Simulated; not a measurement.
# B₂HF+ (quartet): one geometry, many settings

Aim: run B₂HF+ (quartet) at one geometry under a spread of methods and options, and see what each costs and gives.

Method: the settings change from run to run; program: unnamed code, Gaussian basis.

28 further runs of the same task are left out: 12 that didn't finish, 16 set aside as unsound or not needed.

### 1 The system

The geometry is a PBE0/def2-TZVP stationary point (not a proven minimum) of the parent state, kept for this charge and spin.

4 atoms, charge 1, spin multiplicity 4.

Atoms are counted from 1 here; the program's logs count them from 0.

Bond lengths: B1–B2 1.633 Å, B2–F3 1.328 Å, B2–H4 1.205 Å. Angles: B1–B2–F3 125.5°, B1–B2–H4 114.3°, F3–B2–H4 120.2°.

### 2 CCSD(T) on UHF/cc-pVDZ

File in.yaml:

```yaml
crystal:
  periodic: [false, false, false]
  atoms:
    - {symbol: B, position_ang: [0.000000, -0.285996, 1.615495]}
    - {symbol: B, position_ang: [0.000000, 0.444539, 0.154784]}
    - {symbol: F, position_ang: [0.000000, -0.177695, -1.018097]}
    - {symbol: H, position_ang: [0.000000, 1.648828, 0.202133]}
basis:
  gaussian: {orbitals: cc-pVDZ, fitting: {mean_field: def2-universal-jkfit}}
total_charge: 1
magnetization: {spin_polarized: true, initial_magnetization: 3}
correlation: {method: ccsd_t, electrons: outside_noble_gas}
scf: {lower_state_search: light}
output: {forces: true}
```

On the command line:

```console
$ dft run in.yaml --threads 1 --pin off --events-out ev --progress --plain --max-ram 2393MiB
```

Output (excerpt; [...] marks lines left out):

```text
Functional definition: HF
  name "HF"
  cite "Fock, Z. Phys. 61, 126 (1930) doi:10.1007/BF01340294"
  parent pbe
[...]
245 factors; integrals over basis functions are off by at most 2.8e-1 eV
[...]
mean field -4051.35127824 eV, -148.8844133706 hartree, gradient 1.4e-6 eV, S^2 3.775022; 11 other end points of the search recorded, 0 dependent functions left out
determinant -4051.35127824 eV, -148.8844133706 hartree, with singles and doubles -4059.66282576 eV, -149.1898571083 hartree
determinant -4050.43483967 eV, -148.8507348746 hartree, with singles and doubles -4058.57273829 eV, -149.1497971328 hartree
determinant -4048.75924767 eV, -148.7891580044 hartree, with singles and doubles -4056.14586899 eV, -149.0606113311 hartree
determinant -4048.61118656 eV, -148.7837168589 hartree, with singles and doubles -4057.03415377 eV, -149.0932551945 hartree
3 core orbitals not correlated: weight in the atoms' cores, before any rotation towards them, 1.000 or more for the frozen orbitals, at most 0.000 for the correlated occupied ones
reference -4051.35127824 eV, -148.8844133706 hartree; 8, 5 occupied and 36, 39 virtual orbitals, 245 factors
second order -7.72536345 eV of doubles, -0.00000000 eV of singles
cycle   1  -8.31430489 eV  change   -2.8e-3 eV  update   3.3e-3
[...]
cycle  13  -8.31849242 eV  change    4.9e-7 eV  update   4.5e-7
perturbative correction -0.24993859 eV, -0.0091850736 hartree
[...]
Total energy: -4059.91970924 eV, -149.1992974023 hartree
Atom 0 at     0.000000    -0.285996     1.615495 Å, force    -0.000000     0.224699     0.923953 eV/Å
Atom 1 at     0.000000     0.444539     0.154784 Å, force     0.000000    -3.305375    -2.781555 eV/Å
Atom 2 at     0.000000    -0.177695    -1.018097 Å, force    -0.000000     0.973446     1.246000 eV/Å
Atom 3 at     0.000000     1.648828     0.202133 Å, force    -0.000000     2.107231     0.611601 eV/Å
Dipole moment:     0.000000     0.356764     0.682542 e Å
```

Wall time 35 s (1 thread of Intel Xeon at 2.50GHz, shared host).

From the report: ⟨S²⟩ of the determinant 3.775 (pure quartet: 3.75); correlation -8.5684 eV; T1 0.037; largest double amplitude 0.07.

### 3 CCSD(T)/cc-pVDZ

Edit in.yaml of step 2 so:

```diff
@@ -8,7 +8,7 @@
 basis:
-  gaussian: {orbitals: cc-pVDZ, fitting: {mean_field: def2-universal-jkfit}}
+  gaussian: {orbitals: cc-pVDZ}
 total_charge: 1
 magnetization: {spin_polarized: true, initial_magnetization: 3}
+hamiltonian: {xc: {name: B3LYP}}
 correlation: {method: ccsd_t, electrons: outside_noble_gas}
-scf: {lower_state_search: light}
-output: {forces: true}
+scf: {omitted_lower_state_checks: [cluster_reference]}
```

Same command.

Output (excerpt; [...] marks lines left out):

```text
Functional definition: B3LYP
  name "B3LYP"
  cite "Stephens, Devlin, Chabalowski & Frisch, J. Phys. Chem. 98, 11623 (1994) doi:10.1021/j100096a001"
  cite "Becke, Phys. Rev. A 38, 3098 (1988) doi:10.1103/PhysRevA.38.3098"
  cite "Lee, Yang & Parr, Phys. Rev. B 37, 785 (1988) doi:10.1103/PhysRevB.37.785"
  cite "Vosko, Wilk & Nusair, Can. J. Phys. 58, 1200 (1980) doi:10.1139/p80-159"
[...]
435 factors; integrals over basis functions are off by at most 1.0e-3 eV
[...]
mean field -4070.44106355 eV, -149.5859500414 hartree, gradient 2.9e-6 eV, S^2 3.755385; 2 other end points of the search recorded, 0 dependent functions left out
3 core orbitals not correlated: weight in the atoms' cores, before any rotation towards them, 1.000 or more for the frozen orbitals, at most 0.000 for the correlated occupied ones
reference -4050.72370133 eV, -148.8613503449 hartree; 8, 5 occupied and 36, 39 virtual orbitals, 435 factors
second order -8.47612070 eV of doubles, -0.35493255 eV of singles
cycle   1  -8.42938288 eV  change    3.9e-1 eV  update   1.1e-1
[...]
cycle  12  -8.85447739 eV  change   -1.5e-5 eV  update   1.4e-5
perturbative correction -0.30646256 eV, -0.0112622914 hartree
Total energy: -4059.88464129 eV, -149.1980086787 hartree
Checks for a lower state left out: cluster_reference
```

It took 11 s on 1 thread of Intel Xeon at 2.50GHz, shared host.

From the report: ⟨S²⟩ of the determinant 3.755 (pure quartet: 3.75); correlation -9.1609 eV; T1 0.018; largest double amplitude 0.07. The orbitals are Kohn-Sham ones, so correlation energy and T1 don't compare with those on Hartree-Fock orbitals.

### 4 CCSD(T) on UHF/cc-pVDZ

Edit in.yaml of step 3 so:

```diff
@@ -8,7 +8,5 @@
 basis:
-  gaussian: {orbitals: cc-pVDZ}
+  gaussian: {orbitals: cc-pVDZ, fitting: {mean_field: def2-universal-jkfit}}
 total_charge: 1
 magnetization: {spin_polarized: true, initial_magnetization: 3}
-hamiltonian: {xc: {name: B3LYP}}
-correlation: {method: ccsd_t, electrons: outside_noble_gas}
-scf: {omitted_lower_state_checks: [cluster_reference]}
+correlation: {method: ccsd_t, electrons: valence}
```

Launched as before.

Output (excerpt; [...] marks lines left out):

```text
Functional definition: HF
  name "HF"
  cite "Fock, Z. Phys. 61, 126 (1930) doi:10.1007/BF01340294"
  parent pbe
[...]
245 factors; integrals over basis functions are off by at most 2.8e-1 eV
[...]
mean field -4051.35127824 eV, -148.8844133706 hartree, gradient 1.4e-6 eV, S^2 3.775022; 11 other end points of the search recorded, 0 dependent functions left out
determinant -4051.35127824 eV, -148.8844133706 hartree, with singles and doubles -4059.66282576 eV, -149.1898571083 hartree
determinant -4050.43483967 eV, -148.8507348746 hartree, with singles and doubles -4058.57273829 eV, -149.1497971328 hartree
determinant -4048.75924767 eV, -148.7891580044 hartree, with singles and doubles -4056.14586899 eV, -149.0606113311 hartree
determinant -4048.61118656 eV, -148.7837168589 hartree, with singles and doubles -4057.03415377 eV, -149.0932551945 hartree
3 core orbitals not correlated: weight in the atoms' cores, before any rotation towards them, 1.000 or more for the frozen orbitals, at most 0.000 for the correlated occupied ones
reference -4051.35127824 eV, -148.8844133706 hartree; 8, 5 occupied and 36, 39 virtual orbitals, 245 factors
second order -7.72536345 eV of doubles, -0.00000000 eV of singles
cycle   1  -8.31430486 eV  change   -2.8e-3 eV  update   3.3e-3
[...]
cycle   9  -8.31848781 eV  change    9.9e-6 eV  update   9.1e-6
perturbative correction -0.24993921 eV, -0.0091850964 hartree
Total energy: -4059.91970525 eV, -149.1992972557 hartree
```

Run time: 26 s. Hardware: 1 thread of Intel Xeon at 2.50GHz, shared host.

From the report: ⟨S²⟩ of the determinant 3.775 (pure quartet: 3.75); correlation -8.5684 eV; T1 0.037; largest double amplitude 0.07.

### 5 CCSD(T) on ROHF/cc-pVDZ

Edit in.yaml of step 4 so:

```diff
@@ -8,5 +8,5 @@
 basis:
-  gaussian: {orbitals: cc-pVDZ, fitting: {mean_field: def2-universal-jkfit}}
+  gaussian: {orbitals: cc-pVDZ}
 total_charge: 1
-magnetization: {spin_polarized: true, initial_magnetization: 3}
-correlation: {method: ccsd_t, electrons: valence}
+magnetization: {spin_polarized: false, initial_magnetization: 3}
+correlation: {method: ccsd_t, electrons: all}
```

Launched as before.

Output (excerpt; [...] marks lines left out):

```text
Functional definition: HF
  name "HF"
  cite "Fock, Z. Phys. 61, 126 (1930) doi:10.1007/BF01340294"
  parent pbe
[...]
435 factors; integrals over basis functions are off by at most 1.0e-3 eV
[...]
mean field -4051.13293364 eV, -148.8763893546 hartree, gradient 3.4e-6 eV, S^2 3.750000; 13 other end points of the search recorded, 0 dependent functions left out
[...]
determinant -4051.13293364 eV, -148.8763893546 hartree, with singles and doubles -4059.79352863 eV, -149.1946603502 hartree
determinant -4050.21412323 eV, -148.8426236951 hartree, with singles and doubles -4058.70387101 eV, -149.1546161713 hartree
determinant -4048.60233264 eV, -148.7833914834 hartree, with singles and doubles -4056.27657955 eV, -149.0654148555 hartree
determinant -4048.31239066 eV, -148.7727363121 hartree, with singles and doubles -4057.15622968 eV, -149.0977414014 hartree
reference -4051.13293364 eV, -148.8763893546 hartree; 11, 8 occupied and 36, 39 virtual orbitals, 435 factors
second order -7.99958144 eV of doubles, -0.11917326 eV of singles
cycle   1  -8.66414145 eV  change   -3.5e-3 eV  update   3.3e-3
[...]
cycle   9  -8.66820818 eV  change    1.5e-5 eV  update   1.5e-5
perturbative correction -0.25825899 eV, -0.0094908429 hartree
Total energy: -4060.05940081 eV, -149.2044309727 hartree
```

Run time: 43 s. Hardware: 1 thread of Intel Xeon at 2.50GHz, shared host.

From the report: correlation -8.9265 eV; T1 0.034; largest double amplitude 0.07.

### 6 The runs in one table

Where basis and cores are those of an earlier UCCSDT(Q)/cc-pVDZ run (-4059.9811 eV), and the state is the same kind, the miss against it is given.

```tsv
level	correlated	functions	energy (eV)	from UCCSDT(Q) (meV)	time
CCSD(T) on UHF/cc-pVDZ	outside noble gas	47	-4059.9197	61.4	35 s
CCSD(T)/cc-pVDZ (on B3LYP orbitals)	outside noble gas	47	-4059.8846	96.5	11 s
CCSD(T) on UHF/cc-pVDZ	valence	47	-4059.9197	61.4	26 s
CCSD(T) on ROHF/cc-pVDZ	all	47	-4060.0594		43 s
```

### 7 What came out

| quantity | value |
| --- | --- |
| runs | 4 |
| quickest | CCSD(T)/cc-pVDZ (on B3LYP orbitals), 11 s |
| slowest | CCSD(T) on ROHF/cc-pVDZ, 43 s |

Total energies in different bases, with other cores or another treatment of relativity can't be set against each other. CCSD(T) on ROHF/cc-pVDZ took 4 times as long as CCSD(T)/cc-pVDZ (on B3LYP orbitals); the jobs differ in more than the method. Among the correlated runs with a miss given, it spans +61 to +96 meV. Cores frozen from Kohn-Sham orbitals shift the total energy.
